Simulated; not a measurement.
According to DFT-r²SCAN with PAW potentials, Li in the bcc (W type) structure (Im-3m) relaxes to a = 3.477 Å. Li has 8 nearest neighbours from 3.01 Å (cubic).

Electronic character: metallic (no gap).

The bulk modulus is 13.1 GPa. The relaxed-ion elastic constants in GPa are C11 = 14.1, C12 = 12.5, C44 = 11.0. The phonon dispersion is stable (no imaginary branch).

Measured, for comparison: a (Å) 3.449 [static lattice; 0 K; as given in Gábor I. Csonka, John P. Perdew, Adrienn Ruzsinszky et al., Physical Review B (2009), arXiv:0903.4037] against 3.477; B₀ (GPa) 13.8 [static lattice; 0 K; as given in H. Levämäki, M. P. J. Punkkinen, K. Kokko et al., Physical Review B (2014), arXiv:1402.3671] against 13.1; C11 (GPa) 14.7 [temperature not stated; as given in arXiv:1601.06701] against 14.1. The calculation is for a static lattice.

The cell was relaxed with r²SCAN under the symmetry of its start. As this level gives no gap, shear constants depend on the k-mesh and smearing (Fermi–Dirac, 0.1 eV here). As this level gives no gap, phonon frequencies hold no LO–TO term and depend on the k-mesh and smearing (Fermi–Dirac, 0.1 eV here).

Potentials: the later of the program's two PAW sets.
